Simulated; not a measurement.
**PH2+ (triplet): correlated methods under varied settings at distance P1–H2 = 1.416 Å**

What do other methods and options give for PH2+ (triplet) at this geometry, and how long do they take?

Computed with an electronic-structure code, Gaussian basis. Level: the settings change from run to run.

20 further runs of the same task are left out: 16 that didn't finish, 4 set aside as unsound or not needed.

## Step 1: What is computed

The geometry derives from a PBE0/def2-TZVP stationary point (not a proven minimum). One bond is set to the value named and the two fragments are kept rigid.

3 atoms, charge 1, spin multiplicity 3.

Atoms are counted from 1 here; the program's logs count them from 0.

Bond lengths: P1–H2 1.416 Å, P1–H3 1.416 Å. Angles: H2–P1–H3 122.2°.

Geometry (Å):

```xyz
3
H2P
P     0.00000   -0.04181    0.00000
H     0.00000    0.64245   -1.23972
H     0.00000    0.64245    1.23972
```

## Step 2: MP2 on ROHF/6-31G*

Input file in.yaml:

```yaml
crystal:
  periodic: [false, false, false]
  atoms:
    - {symbol: P, position_ang: [0.000000, -0.041813, 0.000000]}
    - {symbol: H, position_ang: [0.000000, 0.642452, -1.239718]}
    - {symbol: H, position_ang: [0.000000, 0.642452, 1.239718]}
basis:
  gaussian: {orbitals: "6-31G*"}
total_charge: 1
magnetization: {spin_polarized: false, initial_magnetization: 2}
correlation: {method: mp2, electrons: outside_noble_gas}
scf: {lower_state_search: full}
output: {forces: true}
```

Run with:

```bash
dft run in.yaml --threads 1 --pin off --events-out ev --progress --plain --max-ram 2393MiB
```

Log:

```text
Functional definition: HF
  name "HF"
  cite "Fock, Z. Phys. 61, 126 (1930) doi:10.1007/BF01340294"
  parent pbe
  exchange = exact_x
  correlation = 0
229 factors; integrals over basis functions are off by at most 8.5e-4 eV
mean field evaluation 1: about -9292.2939 eV, gradient 7.7e0 eV
mean field evaluation 2: about -9292.2980 eV, gradient 7.7e0 eV
mean field evaluation 4: about -9292.7684 eV, gradient 4.5e-1 eV
mean field evaluation 8: about -9292.7714 eV, gradient 9.5e-5 eV
mean field evaluation 16: about -9277.4002 eV, gradient 3.7e1 eV
mean field evaluation 32: about -9292.7714 eV, gradient 8.8e-5 eV
mean field evaluation 64: about -9292.7714 eV, gradient 4.2e-4 eV
mean field -9292.77137808 eV, -341.5030492777 hartree, gradient 6.9e-7 eV, S^2 2.000000; 5 other end points of the search recorded, 0 dependent functions left out
5 core orbitals not correlated: weight in the atoms' cores, before any rotation towards them, 1.000 or more for the frozen orbitals, at most 0.000 for the correlated occupied ones
reference -9292.77137808 eV, -341.5030492777 hartree; 4, 2 occupied and 14, 16 virtual orbitals, 229 factors
second order -1.81292089 eV of doubles, -0.04499846 eV of singles
the calculation of the forces begins
Total energy: -9294.62929743 eV, -341.5713265544 hartree
Atom 0 at     0.000000    -0.041813     0.000000 Å, force    -0.000000     0.249609     0.000000 eV/Å
Atom 1 at     0.000000     0.642452    -1.239718 Å, force     0.000000    -0.124805     0.265609 eV/Å
Atom 2 at     0.000000     0.642452     1.239718 Å, force    -0.000000    -0.124805    -0.265609 eV/Å
Dipole moment:    -0.000000     0.107045    -0.000000 e Å
```

Wall time 0.18 s (1 thread of Arm Neoverse V2, shared host).

## Step 3: CASCI(10,7)/def2-mTZVP

Input file in.yaml:

```yaml
crystal:
  periodic: [false, false, false]
  atoms:
    - {symbol: P, position_ang: [0.000000, -0.041813, 0.000000]}
    - {symbol: H, position_ang: [0.000000, 0.642452, -1.239718]}
    - {symbol: H, position_ang: [0.000000, 0.642452, 1.239718]}
basis:
  gaussian: {orbitals: def2-mTZVP, fitting: {mean_field: def2-universal-jkfit}}
total_charge: 1
magnetization: {spin_polarized: false, initial_magnetization: 2}
correlation: {active_space: {window: {electrons: 10, orbitals: 7}, fixed_orbitals: true}}
scf: {lower_state_search: off}
output: {forces: true}
```

Launched as before.

Log, cut to the lines that bear on the results:

```text
Functional definition: HF
  name "HF"
  cite "Fock, Z. Phys. 61, 126 (1930) doi:10.1007/BF01340294"
  parent pbe
[...]
164 factors; integrals over basis functions are off by at most 6.9e-1 eV
[...]
mean field -9293.31606894 eV, -341.5230662978 hartree, gradient 2.1e-6 eV, S^2 2.000000; 0 other end points of the search recorded, 0 dependent functions left out
reference -9293.31606894 eV, -341.5230662978 hartree; 9, 7 occupied and 19, 21 virtual orbitals, 164 factors
state -9293.47093816 eV, -341.5287576367 hartree
[...]
Total energy: -9293.47093816 eV, -341.5287576367 hartree
Atom 0 at     0.000000    -0.041813     0.000000 Å, force     0.000000     0.569263    -0.000000 eV/Å
Atom 1 at     0.000000     0.642452    -1.239718 Å, force    -0.000000    -0.284631     0.244281 eV/Å
Atom 2 at     0.000000     0.642452     1.239718 Å, force    -0.000000    -0.284631    -0.244281 eV/Å
Dipole moment:     0.000000     0.073432    -0.000000 e Å
Checks for a lower state left out: starts, cluster_reference, orbital_swaps, neighbouring_geometries, increment
```

Run time: 0.09 s. Hardware: 1 thread of Arm Neoverse V2, shared host.

From the report: 108 determinants; active occupations 2.00, 2.00, 2.00, 2.00, 1.00, 1.00, 0.01.

## Step 4: CASCI(6,5)/cc-pVDZ

Input file in.yaml:

```yaml
crystal:
  periodic: [false, false, false]
  atoms:
    - {symbol: P, position_ang: [0.000000, -0.041813, 0.000000]}
    - {symbol: H, position_ang: [0.000000, 0.642452, -1.239718]}
    - {symbol: H, position_ang: [0.000000, 0.642452, 1.239718]}
basis:
  gaussian: {orbitals: cc-pVDZ}
total_charge: 1
magnetization: {spin_polarized: false, initial_magnetization: 2}
correlation: {active_space: {window: {electrons: 6, orbitals: 5}, fixed_orbitals: true}}
scf: {lower_state_search: light}
output: {forces: true}
```

Launched as before.

Log, cut to the lines that bear on the results:

```text
Functional definition: HF
  name "HF"
  cite "Fock, Z. Phys. 61, 126 (1930) doi:10.1007/BF01340294"
  parent pbe
[...]
282 factors; integrals over basis functions are off by at most 1.2e-3 eV
[...]
mean field -9293.40143895 eV, -341.5262035878 hartree, gradient 1.3e-6 eV, S^2 2.000000; 0 other end points of the search recorded, 0 dependent functions left out
reference -9293.40143895 eV, -341.5262035878 hartree; 9, 7 occupied and 19, 21 virtual orbitals, 282 factors
state -9293.58633141 eV, -341.5329982601 hartree
[...]
Total energy: -9293.58633141 eV, -341.5329982601 hartree
Atom 0 at     0.000000    -0.041813     0.000000 Å, force     0.000000     0.341426    -0.000000 eV/Å
Atom 1 at     0.000000     0.642452    -1.239718 Å, force    -0.000000    -0.170713     0.028885 eV/Å
Atom 2 at     0.000000     0.642452     1.239718 Å, force    -0.000000    -0.170713    -0.028885 eV/Å
Dipole moment:     0.000000     0.098452     0.000000 e Å
```

Wall time 0.15 s (1 thread of Arm Neoverse V2, shared host).

From the report: 24 determinants; active occupations 1.99, 1.99, 1.00, 1.00, 0.01.

## Step 5: BCCD(T) on UHF/6-31++G**

Input file in.yaml:

```yaml
crystal:
  periodic: [false, false, false]
  atoms:
    - {symbol: P, position_ang: [0.000000, -0.041813, 0.000000]}
    - {symbol: H, position_ang: [0.000000, 0.642452, -1.239718]}
    - {symbol: H, position_ang: [0.000000, 0.642452, 1.239718]}
basis:
  gaussian: {orbitals: "6-31++G**"}
total_charge: 1
magnetization: {spin_polarized: true, initial_magnetization: 2}
correlation: {method: bccd_t, electrons: outside_noble_gas}
scf: {lower_state_search: full}
```

The command is unchanged.

Log, cut to the lines that bear on the results:

```text
Functional definition: HF
  name "HF"
  cite "Fock, Z. Phys. 61, 126 (1930) doi:10.1007/BF01340294"
  parent pbe
[...]
312 factors; integrals over basis functions are off by at most 7.3e-4 eV
[...]
mean field -9293.00832987 eV, -341.5117570953 hartree, gradient 1.4e-6 eV, S^2 2.007047; 2 other end points of the search recorded, 0 dependent functions left out
5 core orbitals not correlated: weight in the atoms' cores, before any rotation towards them, 1.000 or more for the frozen orbitals, at most 0.000 for the correlated occupied ones
reference -9293.00832987 eV, -341.5117570953 hartree; 4, 2 occupied and 26, 28 virtual orbitals, 312 factors
second order -2.08595830 eV of doubles, -0.00000000 eV of singles
cycle   1  -2.48809188 eV  change   -4.0e-1 eV  update   4.5e-2
[...]
cycle   9  -2.64475157 eV  change    1.6e-6 eV  update   2.3e-6
perturbative correction -0.05572511 eV, -0.0020478602 hartree
Total energy: -9295.70880655 eV, -341.6109977828 hartree
```

It took 0.48 s on 1 thread of Arm Neoverse V2, shared host.

From the report: ⟨S²⟩ of the determinant 2.007 (pure triplet: 2.00); correlation -2.7005 eV; largest double amplitude 0.04.

## Step 6: HF/cc-pVDZ

Input file in.yaml:

```yaml
crystal:
  periodic: [false, false, false]
  atoms:
    - {symbol: P, position_ang: [0.000000, -0.041813, 0.000000]}
    - {symbol: H, position_ang: [0.000000, 0.642452, -1.239718]}
    - {symbol: H, position_ang: [0.000000, 0.642452, 1.239718]}
basis:
  gaussian: {orbitals: cc-pVDZ}
total_charge: 1
magnetization: {spin_polarized: false, initial_magnetization: 2}
hamiltonian: {xc: hf}
accuracy: high
scf: {lower_state_search: off}
output: {orbitals: {seedname: orbitals}}
```

Launched as before.

Log:

```text
Functional definition: HF
  name "HF"
  cite "Fock, Z. Phys. 61, 126 (1930) doi:10.1007/BF01340294"
  parent pbe
  exchange = exact_x
  correlation = 0
these checks for a lower state are left out or cut short: stability, starts, cluster_reference, orbital_swaps, neighbouring_geometries, increment
545 factors; integrals over basis functions are off by at most 3.0e-9 eV
mean field evaluation 1: about -9292.9094 eV, gradient 7.4e0 eV
mean field evaluation 2: about -9292.9160 eV, gradient 7.4e0 eV
mean field evaluation 4: about -9293.3972 eV, gradient 4.9e-1 eV
mean field evaluation 8: about -9293.4015 eV, gradient 3.7e-4 eV
mean field -9293.40145626 eV, -341.5262042238 hartree, gradient 2.0e-8 eV, S^2 2.000000; 0 other end points of the search recorded, 0 dependent functions left out
reference -9293.40145626 eV, -341.5262042238 hartree; 9, 7 occupied and 19, 21 virtual orbitals, 545 factors
Total energy: -9293.40145626 eV, -341.5262042238 hartree
Checks for a lower state left out: stability, starts, cluster_reference, orbital_swaps, neighbouring_geometries, increment
```

It took 0.18 s on 1 thread of Arm Neoverse V2, shared host.

## Step 7: BCCD/cc-pVDZ

Edit in.yaml of step 6 so:

```diff
@@ -10,5 +10,3 @@
 magnetization: {spin_polarized: false, initial_magnetization: 2}
-hamiltonian: {xc: hf}
-accuracy: high
-scf: {lower_state_search: off}
-output: {orbitals: {seedname: orbitals}}
+hamiltonian: {xc: {name: r2SCAN}}
+correlation: {method: bccd, electrons: all}
```

Same command.

Log, cut to the lines that bear on the results:

```text
Functional definition: r2SCAN
  name "r2SCAN"
  cite "Furness, Kaplan, Ning, Perdew & Sun, J. Phys. Chem. Lett. 11, 8208 (2020) doi:10.1021/acs.jpclett.0c02405"
  cite "Furness, Kaplan, Ning, Perdew & Sun, J. Phys. Chem. Lett. 11, 9248 (2020) doi:10.1021/acs.jpclett.0c03077"
  parent r2scan
[...]
282 factors; integrals over basis functions are off by at most 1.2e-3 eV
[...]
mean field -9308.71893060 eV, -342.0891110233 hartree, gradient 9.3e-6 eV, S^2 2.000000; 0 other end points of the search recorded, 0 dependent functions left out
[...]
reference -9293.25897875 eV, -341.5209682717 hartree; 9, 7 occupied and 19, 21 virtual orbitals, 282 factors
second order -2.50581608 eV of doubles, -0.15422586 eV of singles
cycle   1  -3.05620653 eV  change   -4.0e-1 eV  update   4.2e-2
[...]
cycle   8  -3.19556549 eV  change    3.0e-6 eV  update   1.2e-5
Total energy: -9296.45454423 eV, -341.6384031374 hartree
```

Wall time 1.3 s (1 thread of Arm Neoverse V2, shared host).

From the report: correlation -3.1956 eV; largest double amplitude 0.05.

## Step 8: CCSDT(Q) on UHF/def2-SVP

Input file in.yaml:

```yaml
crystal:
  periodic: [false, false, false]
  atoms:
    - {symbol: P, position_ang: [0.000000, -0.041813, 0.000000]}
    - {symbol: H, position_ang: [0.000000, 0.642452, -1.239718]}
    - {symbol: H, position_ang: [0.000000, 0.642452, 1.239718]}
basis:
  gaussian: {orbitals: def2-SVP}
total_charge: 1
magnetization: {spin_polarized: true, initial_magnetization: 2}
correlation: {method: ccsdt_q, electrons: valence}
```

The command is unchanged.

Log, cut to the lines that bear on the results:

```text
Functional definition: HF
  name "HF"
  cite "Fock, Z. Phys. 61, 126 (1930) doi:10.1007/BF01340294"
  parent pbe
[...]
430 factors; integrals over basis functions are off by at most 1.1e-7 eV
[...]
mean field -9290.51882212 eV, -341.4202693731 hartree, gradient 1.5e-6 eV, S^2 2.007229; 0 other end points of the search recorded, 0 dependent functions left out
5 core orbitals not correlated: weight in the atoms' cores, before any rotation towards them, 1.000 or more for the frozen orbitals, at most 0.000 for the correlated occupied ones
reference -9290.51882212 eV, -341.4202693731 hartree; 4, 2 occupied and 19, 21 virtual orbitals, 430 factors
second order -2.19137410 eV of doubles, -0.00000000 eV of singles
cycle   1  -2.62294929 eV  change   -4.3e-1 eV  update   5.1e-2
[...]
cycle  12  -2.87167235 eV  change   -4.8e-8 eV  update   6.2e-7
perturbative correction -0.00110798 eV, -0.0000407174 hartree
Total energy: -9293.39160245 eV, -341.5258421030 hartree
```

Run time: 1.9 s. Hardware: 1 thread of Arm Neoverse V2, shared host.

From the report: ⟨S²⟩ of the determinant 2.007 (pure triplet: 2.00); correlation -2.8728 eV; T1 0.014; largest double amplitude 0.05.

## Step 9: BCCD(T)/def2-SVPD

Input file in.yaml:

```yaml
crystal:
  periodic: [false, false, false]
  atoms:
    - {symbol: P, position_ang: [0.000000, -0.041813, 0.000000]}
    - {symbol: H, position_ang: [0.000000, 0.642452, -1.239718]}
    - {symbol: H, position_ang: [0.000000, 0.642452, 1.239718]}
basis:
  gaussian: {orbitals: def2-SVPD}
total_charge: 1
magnetization: {spin_polarized: false, initial_magnetization: 2}
hamiltonian: {xc: {name: PBE}}
correlation: {method: bccd_t, electrons: all}
scf: {lower_state_search: off}
```

The command is unchanged.

Log, cut to the lines that bear on the results:

```text
Functional definition: PBE
  name "PBE"
  cite "Perdew, Burke & Ernzerhof, Phys. Rev. Lett. 77, 3865 (1996) doi:10.1103/PhysRevLett.77.3865"
  parent pbe
[...]
377 factors; integrals over basis functions are off by at most 7.4e-4 eV
[...]
mean field -9302.09995560 eV, -341.8458681783 hartree, gradient 1.2e-6 eV, S^2 2.000000; 0 other end points of the search recorded, 0 dependent functions left out
reference -9290.24957034 eV, -341.4103745526 hartree; 9, 7 occupied and 31, 33 virtual orbitals, 377 factors
second order -2.73692677 eV of doubles, -0.25345565 eV of singles
cycle   1  -3.37710710 eV  change   -3.9e-1 eV  update   4.2e-2
[...]
cycle   8  -3.51000393 eV  change    4.7e-6 eV  update   1.6e-5
perturbative correction -0.07642093 eV, -0.0028084172 hartree
Total energy: -9293.83599520 eV, -341.5421732351 hartree
Checks for a lower state left out: stability, starts, cluster_reference, orbital_swaps, neighbouring_geometries, increment
```

It took 1.3 s on 1 thread of Arm Neoverse V2, shared host.

From the report: correlation -3.5864 eV; largest double amplitude 0.04.

## Step 10: CCSDT(Q)/B on UHF/cc-pVDZ

Input file in.yaml:

```yaml
crystal:
  periodic: [false, false, false]
  atoms:
    - {symbol: P, position_ang: [0.000000, -0.041813, 0.000000]}
    - {symbol: H, position_ang: [0.000000, 0.642452, -1.239718]}
    - {symbol: H, position_ang: [0.000000, 0.642452, 1.239718]}
basis:
  gaussian: {orbitals: cc-pVDZ}
total_charge: 1
magnetization: {spin_polarized: true, initial_magnetization: 2}
correlation: {method: ccsdt_q_b, electrons: valence}
accuracy: high
scf: {lower_state_search: light}
```

The command is unchanged.

Log, cut to the lines that bear on the results:

```text
Functional definition: HF
  name "HF"
  cite "Fock, Z. Phys. 61, 126 (1930) doi:10.1007/BF01340294"
  parent pbe
[...]
545 factors; integrals over basis functions are off by at most 3.0e-9 eV
[...]
mean field -9293.47677322 eV, -341.5289720711 hartree, gradient 8.8e-9 eV, S^2 2.007401; 0 other end points of the search recorded, 0 dependent functions left out
5 core orbitals not correlated: weight in the atoms' cores, before any rotation towards them, 1.000 or more for the frozen orbitals, at most 0.000 for the correlated occupied ones
reference -9293.47677322 eV, -341.5289720711 hartree; 4, 2 occupied and 19, 21 virtual orbitals, 545 factors
second order -2.18509276 eV of doubles, -0.00000000 eV of singles
cycle   1  -2.62489841 eV  change   -4.4e-1 eV  update   5.2e-2
[...]
cycle  21  -2.87751150 eV  change   5.1e-10 eV  update  1.9e-10
perturbative correction -0.00122569 eV, -0.0000450434 hartree
Total energy: -9296.35551042 eV, -341.6347637117 hartree
```

It took 2.7 s on 1 thread of Arm Neoverse V2, shared host.

From the report: ⟨S²⟩ of the determinant 2.007 (pure triplet: 2.00); correlation -2.8787 eV; T1 0.014; largest double amplitude 0.05.

## Step 11: All runs side by side

Where basis and cores are those of an earlier FCI/cc-pVDZ run (-9296.3553 eV), and the state is the same kind, the miss against it is given.

| level | correlated | functions | energy (eV) | from FCI (meV) | time |
| --- | --- | --- | --- | --- | --- |
| MP2 on ROHF/6-31G* | outside noble gas | 23 | -9294.6293 |  | 0.18 s |
| CASCI(10,7)/def2-mTZVP |  | 28 | -9293.4709 |  | 0.09 s |
| CASCI(6,5)/cc-pVDZ |  | 28 | -9293.5863 | 2769.0 | 0.15 s |
| BCCD(T) on UHF/6-31++G** | outside noble gas | 35 | -9295.7088 |  | 0.48 s |
| HF/cc-pVDZ |  | 28 | -9293.4015 | 2953.9 | 0.18 s |
| BCCD/cc-pVDZ (on r2SCAN orbitals) | all | 28 | -9296.4545 |  | 1.3 s |
| CCSDT(Q) on UHF/def2-SVP | valence | 28 | -9293.3916 |  | 1.9 s |
| BCCD(T)/def2-SVPD (on PBE orbitals) | all | 40 | -9293.8360 |  | 1.3 s |
| CCSDT(Q)/B on UHF/cc-pVDZ | valence | 28 | -9296.3555 | -0.2 | 2.7 s |

## Step 12: Outcome

| quantity | value |
| --- | --- |
| runs | 9 |
| quickest | CASCI(10,7)/def2-mTZVP, 0.09 s |
| slowest | CCSDT(Q)/B on UHF/cc-pVDZ, 2.7 s |

In words: Total energies in different bases, with other cores or another treatment of relativity can't be set against each other. CCSDT(Q)/B on UHF/cc-pVDZ took 30 times as long as CASCI(10,7)/def2-mTZVP; the jobs differ in more than the method. Hartree-Fock, CASSCF and CASCI lack dynamic correlation by design.
